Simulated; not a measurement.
In DFT-PBE with PAW potentials, Zr in the hcp (Mg type) structure (P6_3/mmc) relaxes to a = 3.232 Å, c = 5.171 Å. Zr has 12 nearest neighbours from 3.19 Å (anticuboctahedral).

Electronic character: metallic (no gap).

Measured, for comparison: V (Å³/atom) 23.18 [static lattice; 0 K; as given in K. Lejaeghere, V. Van Speybroeck, G. Van Oost et al., Critical reviews in solid state and materials sciences (2013), arXiv:1204.2733] against 23.39. The calculation is for a static lattice.

The cell was relaxed with PBE under the symmetry of its start. No spin polarisation was allowed. Axis ratios of metals converge slowly with the k-mesh, so a and c are less sure than the volume. Scalar-relativistic: spin–orbit coupling is off unless named, which matters more the heavier the elements.

Potentials: the earlier of the program's two PAW sets.
